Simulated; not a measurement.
# BSCl: single points with varied inputs

How do the results and run time of BSCl respond when the settings are drawn wide?

Computed with an electronic-structure code, Gaussian basis. Level: the settings change from run to run.

**1. The molecule**

The structure was relaxed beforehand with PBE0-D4 in a triple-zeta def2 set.

3 atoms, charge 0, spin multiplicity 1.

Atoms are counted from 1 here; the program's logs count them from 0.

Bond lengths: S1–B2 1.606 Å, B2–Cl3 1.677 Å. Angles: S1–B2–Cl3 180.0°.

Coordinates:

```xyz
3
charge 0, multiplicity 1
S    -1.04920    1.16534   -0.44397
B    -0.01526    0.01692   -0.00646
Cl    1.06446   -1.18227    0.45043
```

**2. B2GP-PLYP/x2c-TZVPPall**

This run has charge -1, multiplicity 2, a grid of angular degree 23, a point charge of 1.00 e beside it.

in.yaml reads:

```yaml
crystal:
  periodic: [false, false, false]
  atoms:
    - {symbol: S, position_ang: [-1.049205, 1.165341, -0.443974]}
    - {symbol: B, position_ang: [-0.015259, 0.016922, -0.006463]}
    - {symbol: Cl, position_ang: [1.064463, -1.182273, 0.450427]}
basis:
  gaussian: {orbitals: x2c-TZVPPall, final_grid: {core_spheres: 8, valence_spheres: 7, degree: 23}, point_charges: [{charge: 1.00, position_ang: [3.763, 0.760, -0.785]}]}
total_charge: -1
magnetization: {spin_polarized: true, initial_magnetization: 1}
hamiltonian: {xc: {name: B2GP-PLYP}}
output: {forces: true}
```

Launch:

```
> dft run in.yaml --threads 2 --pin off --events-out ev --progress --plain --max-ram 32768MiB --backend cpu
```

Standard output:

```text
Functional definition: B2GP-PLYP
  name "B2GP-PLYP"
  cite "Karton, Tarnopolsky, Lamère, Schatz & Martin, J. Phys. Chem. A 112, 12868 (2008) doi:10.1021/jp801805p"
  cite "Becke, Phys. Rev. A 38, 3098 (1988) doi:10.1103/PhysRevA.38.3098"
  cite "Lee, Yang & Parr, Phys. Rev. B 37, 785 (1988) doi:10.1103/PhysRevB.37.785"
  parameter a = 0.65
  parameter c = 0.36
  exchange = (1 - a)*b88_x + a*exact_x
  correlation = (1 - c)*lyp_c + c*(mp2_os + mp2_ss)
706 factors; integrals over basis functions are off by at most 7.0e-4 eV
mean field evaluation 1: about -24090.4101 eV, gradient 1.4e1 eV
mean field evaluation 2: about -24090.7281 eV, gradient 1.4e1 eV
mean field evaluation 4: about -24092.0308 eV, gradient 2.4e0 eV
mean field evaluation 8: about -24092.0799 eV, gradient 2.9e-1 eV
mean field evaluation 16: about -24092.0868 eV, gradient 3.8e-2 eV
mean field evaluation 32: about -24092.0870 eV, gradient 2.2e-5 eV
mean field -24092.08701279 eV, -885.3678675170 hartree, gradient 7.3e-6 eV, S^2 0.753743; 4 other end points of the search recorded, 0 dependent functions left out
11 core orbitals not correlated: weight in the atoms' cores, before any rotation towards them, 1.000 or more for the frozen orbitals, at most 0.000 for the correlated occupied ones
reference -24092.08711856 eV, -885.3678714038 hartree; 9, 8 occupied and 95, 96 virtual orbitals, 706 factors
second order -14.63423613 eV of doubles, -0.00000000 eV of singles
the calculation of the forces begins
Total energy: -24097.35544357 eV, -885.5614787769 hartree
Relativity: scalar
Atom 0 at    -1.049205     1.165341    -0.443974 Å, force    -1.993910     0.572504    -0.053264 eV/Å
Atom 1 at    -0.015259     0.016922    -0.006463 Å, force     3.122543     1.909217    -1.267026 eV/Å
Atom 2 at     1.064463    -1.182273     0.450427 Å, force     0.308587    -2.312606     1.078809 eV/Å
Dipole moment:    -0.581318    -0.578277     0.343122 e Å
```

It took 21 s on 2 threads of AMD EPYC 7R13, shared host; peak memory 0.32 GiB.

Largest force 3.873 eV/Å, ⟨S²⟩ 0.754.

**3. B2PLYP/aug-cc-pVDZ**

This run has multiplicity 3, atoms shaken by 0.08 Å, a grid of angular degree 47.

in.yaml reads:

```yaml
crystal:
  periodic: [false, false, false]
  atoms:
    - {symbol: S, position_ang: [-0.932114, 1.138896, -0.481628]}
    - {symbol: B, position_ang: [-0.113303, -0.040268, 0.095387]}
    - {symbol: Cl, position_ang: [1.177151, -1.230833, 0.351140]}
basis:
  gaussian: {orbitals: aug-cc-pVDZ, final_grid: {core_spheres: 20, valence_spheres: 16, degree: 47}}
magnetization: {spin_polarized: true, initial_magnetization: 2}
hamiltonian: {xc: {name: B2PLYP}}
```

Same command.

Standard output:

```text
Functional definition: B2PLYP
  name "B2PLYP"
  cite "Grimme, J. Chem. Phys. 124, 034108 (2006) doi:10.1063/1.2148954"
  cite "Becke, Phys. Rev. A 38, 3098 (1988) doi:10.1103/PhysRevA.38.3098"
  cite "Lee, Yang & Parr, Phys. Rev. B 37, 785 (1988) doi:10.1103/PhysRevB.37.785"
  parameter a = 0.53
  parameter c = 0.27
  exchange = (1 - a)*b88_x + a*exact_x
  correlation = (1 - c)*lyp_c + c*(mp2_os + mp2_ss)
776 factors; integrals over basis functions are off by at most 6.5e-4 eV
mean field evaluation 1: about -24018.3042 eV, gradient 1.1e1 eV
mean field evaluation 2: about -24018.3976 eV, gradient 1.1e1 eV
mean field evaluation 4: about -24019.7571 eV, gradient 2.0e0 eV
mean field evaluation 8: about -24019.9507 eV, gradient 2.3e-1 eV
mean field evaluation 16: about -24019.9526 eV, gradient 1.5e-3 eV
mean field evaluation 32: about -24019.9519 eV, gradient 5.5e-2 eV
mean field -24019.95259151 eV, -882.7169764294 hartree, gradient 6.8e-6 eV, S^2 2.008946; 4 other end points of the search recorded, 0 dependent functions left out
11 core orbitals not correlated: weight in the atoms' cores, before any rotation towards them, 1.000 or more for the frozen orbitals, at most 0.000 for the correlated occupied ones
reference -24019.95274581 eV, -882.7169820998 hartree; 9, 7 occupied and 57, 59 virtual orbitals, 776 factors
second order -10.76539601 eV of doubles, -0.00000000 eV of singles
Total energy: -24022.85940273 eV, -882.8237997715 hartree
```

Wall time 19 s (2 threads of AMD EPYC 7R13, shared host).

⟨S²⟩ 2.009.

**4. wB97/pcseg-2**

Set apart from the defaults: unrestricted orbitals.

in.yaml reads:

```yaml
crystal:
  periodic: [false, false, false]
  atoms:
    - {symbol: S, position_ang: [-1.049205, 1.165341, -0.443974]}
    - {symbol: B, position_ang: [-0.015259, 0.016922, -0.006463]}
    - {symbol: Cl, position_ang: [1.064463, -1.182273, 0.450427]}
basis:
  gaussian: {orbitals: pcseg-2}
magnetization: {spin_polarized: true, initial_magnetization: 0}
hamiltonian: {xc: {name: wB97}}
output: {forces: true}
```

Same command.

Standard output:

```text
Functional definition: wB97
  name "wB97"
  cite "Chai & Head-Gordon, J. Chem. Phys. 128, 084106 (2008) doi:10.1063/1.2834918"
  cite "Becke, J. Chem. Phys. 107, 8554 (1997) doi:10.1063/1.475007"
  parameter omega = 0.4/bohr
  parameter cx1 = 1.13116
  parameter cx2 = -2.74915
  parameter cx3 = 12.0900
  parameter cx4 = -5.71642
  parameter css1 = -2.55352
  parameter css2 = 11.8926
  parameter css3 = -26.9452
  parameter css4 = 17.0927
  parameter cos1 = 3.99051
  parameter cos2 = -17.0066
  parameter cos3 = 1.07292
  parameter cos4 = 8.88211
  # The coefficients of nought are those of the uniform gas.
  exchange = spin_sum(e_x_unif_sr(omega)*poly(b97_u_x, 1, cx1, cx2, cx3, cx4)) + exact_x_lr(omega)
  correlation = spin_sum(e_c_pw_same_spin*poly(b97_u_same, 1, css1, css2, css3, css4))
      + integral(e_c_pw_opposite_spin*poly(b97_u_opposite, 1, cos1, cos2, cos3, cos4))
698 factors; their error is unknown
143 factors; integrals over basis functions are off by at most 1.7e-4 eV
mean field evaluation 1: about -24035.6970 eV, gradient 1.2e1 eV
mean field evaluation 2: about -24036.1354 eV, gradient 1.1e1 eV
mean field evaluation 4: about -24036.7032 eV, gradient 5.8e-1 eV
mean field evaluation 8: about -24036.6848 eV, gradient 8.9e-2 eV
mean field evaluation 16: about -24036.6848 eV, gradient 2.2e-5 eV
mean field -24036.68479584 eV, -883.3318735969 hartree, gradient 2.2e-5 eV, S^2 0.000000; 0 other end points of the search recorded, 0 dependent functions left out
the calculation of the forces begins
reference -24036.68478746 eV, -883.3318732890 hartree; 19, 19 occupied and 79, 79 virtual orbitals, 698 factors
Total energy: -24036.68478746 eV, -883.3318732890 hartree
Atom 0 at    -1.049205     1.165341    -0.443974 Å, force     0.245264    -0.272490     0.103773 eV/Å
Atom 1 at    -0.015259     0.016922    -0.006463 Å, force    -0.284906     0.316585    -0.120539 eV/Å
Atom 2 at     1.064463    -1.182273     0.450427 Å, force     0.039641    -0.044095     0.016766 eV/Å
Dipole moment:     0.248838    -0.276387     0.105295 e Å
```

Wall time 6.5 s (2 threads of AMD EPYC 7R13, shared host).

Largest force 0.443 eV/Å, dipole 1.86 D, ⟨S²⟩ 0.000.

**5. wB97/6-31++G****

Set apart from the defaults: relativity set to scalar, the search for lower states set to full.

Changes to in.yaml since step 4:

```diff
@@ -7,5 +7,5 @@
 basis:
-  gaussian: {orbitals: pcseg-2}
-magnetization: {spin_polarized: true, initial_magnetization: 0}
-hamiltonian: {xc: {name: wB97}}
+  gaussian: {orbitals: "6-31++G**"}
+hamiltonian: {xc: {name: wB97}, pseudopotentials: {relativity: scalar}}
+scf: {lower_state_search: full}
 output: {forces: true}
```

The command is unchanged.

Standard output:

```text
Functional definition: wB97
  name "wB97"
  cite "Chai & Head-Gordon, J. Chem. Phys. 128, 084106 (2008) doi:10.1063/1.2834918"
  cite "Becke, J. Chem. Phys. 107, 8554 (1997) doi:10.1063/1.475007"
  parameter omega = 0.4/bohr
  parameter cx1 = 1.13116
  parameter cx2 = -2.74915
  parameter cx3 = 12.0900
  parameter cx4 = -5.71642
  parameter css1 = -2.55352
  parameter css2 = 11.8926
  parameter css3 = -26.9452
  parameter css4 = 17.0927
  parameter cos1 = 3.99051
  parameter cos2 = -17.0066
  parameter cos3 = 1.07292
  parameter cos4 = 8.88211
  # The coefficients of nought are those of the uniform gas.
  exchange = spin_sum(e_x_unif_sr(omega)*poly(b97_u_x, 1, cx1, cx2, cx3, cx4)) + exact_x_lr(omega)
  correlation = spin_sum(e_c_pw_same_spin*poly(b97_u_same, 1, css1, css2, css3, css4))
      + integral(e_c_pw_opposite_spin*poly(b97_u_opposite, 1, cos1, cos2, cos3, cos4))
654 factors; their error is unknown
213 factors; integrals over basis functions are off by at most 2.1e-5 eV
mean field evaluation 1: about -24093.5482 eV, gradient 1.7e1 eV
mean field evaluation 2: about -24093.9896 eV, gradient 1.5e1 eV
mean field evaluation 4: about -24094.6222 eV, gradient 6.3e-1 eV
mean field evaluation 8: about -24094.5973 eV, gradient 1.9e-1 eV
mean field evaluation 16: about -24093.5186 eV, gradient 1.7e1 eV
mean field -24094.59732911 eV, -885.4601199400 hartree, gradient 2.1e-5 eV, S^2 0.000000; 0 other end points of the search recorded, 0 dependent functions left out
the calculation of the forces begins
reference -24094.59731447 eV, -885.4601194022 hartree; 19, 19 occupied and 46, 46 virtual orbitals, 654 factors
Total energy: -24094.59731447 eV, -885.4601194022 hartree
Relativity: scalar
Atom 0 at    -1.049205     1.165341    -0.443974 Å, force     0.063058    -0.070100     0.026675 eV/Å
Atom 1 at    -0.015259     0.016922    -0.006463 Å, force    -0.217533     0.241727    -0.092034 eV/Å
Atom 2 at     1.064463    -1.182273     0.450427 Å, force     0.154475    -0.171626     0.065359 eV/Å
Dipole moment:     0.236929    -0.263162     0.100256 e Å
```

Run time: 3.6 s. Hardware: 2 threads of AMD EPYC 7R13, shared host.

Largest force 0.338 eV/Å, dipole 1.77 D.

**6. wB97X-V/STO-3G**

Set apart from the defaults: unrestricted orbitals, a grid of angular degree 23, high accuracy.

in.yaml reads:

```yaml
crystal:
  periodic: [false, false, false]
  atoms:
    - {symbol: S, position_ang: [-1.049205, 1.165341, -0.443974]}
    - {symbol: B, position_ang: [-0.015259, 0.016922, -0.006463]}
    - {symbol: Cl, position_ang: [1.064463, -1.182273, 0.450427]}
basis:
  gaussian: {orbitals: STO-3G, final_grid: {core_spheres: 8, valence_spheres: 7, degree: 23}}
magnetization: {spin_polarized: true, initial_magnetization: 0}
hamiltonian: {xc: {name: wB97X-V}}
accuracy: high
```

The command is unchanged.

Standard output:

```text
Functional definition: wB97X-V
  name "wB97X-V"
  cite "Mardirossian & Head-Gordon, Phys. Chem. Chem. Phys. 16, 9904 (2014) doi:10.1039/C3CP54374A"
  cite "Becke, J. Chem. Phys. 107, 8554 (1997) doi:10.1063/1.475007"
  cite "Vydrov & Van Voorhis, J. Chem. Phys. 133, 244103 (2010) doi:10.1063/1.3521275"
  parameter omega = 0.3/bohr
  parameter cx = 0.167
  parameter cx1 = 0.603
  parameter cx2 = 1.194
  parameter css0 = 0.556
  parameter css1 = -0.257
  parameter cos0 = 1.219
  parameter cos1 = -1.850
  parameter b = 6.0
  parameter c = 0.01
  exchange = spin_sum(e_x_unif_sr(omega)*poly(b97_u_x, 1 - cx, cx1, cx2)) + cx*exact_x_sr(omega) + exact_x_lr(omega)
  correlation = spin_sum(e_c_pw_same_spin*poly(b97_u_same, css0, css1))
      + integral(e_c_pw_opposite_spin*poly(b97_u_opposite, cos0, cos1)) + vv10(b, c)
398 factors; integrals over basis functions are off by at most 1.2e-8 eV
141 factors; integrals over basis functions are off by at most 5.6e-10 eV
mean field evaluation 1: about -23764.8141 eV, gradient 2.0e1 eV
mean field evaluation 2: about -23762.5945 eV, gradient 3.1e1 eV
mean field evaluation 4: about -23768.1233 eV, gradient 5.2e-1 eV
mean field evaluation 8: about -23768.0985 eV, gradient 1.7e-3 eV
mean field evaluation 16: about -23768.0985 eV, gradient 3.5e-8 eV
mean field -23768.09847346 eV, -873.4615083039 hartree, gradient 3.5e-8 eV, S^2 0.000000; 0 other end points of the search recorded, 0 dependent functions left out
reference -23768.09847339 eV, -873.4615083012 hartree; 19, 19 occupied and 4, 4 virtual orbitals, 398 factors
Total energy: -23768.09847339 eV, -873.4615083012 hartree
```

It took 4.3 s on 2 threads of AMD EPYC 7R13, shared host.

⟨S²⟩ 0.000.

(Continued in part 2 of 2.)
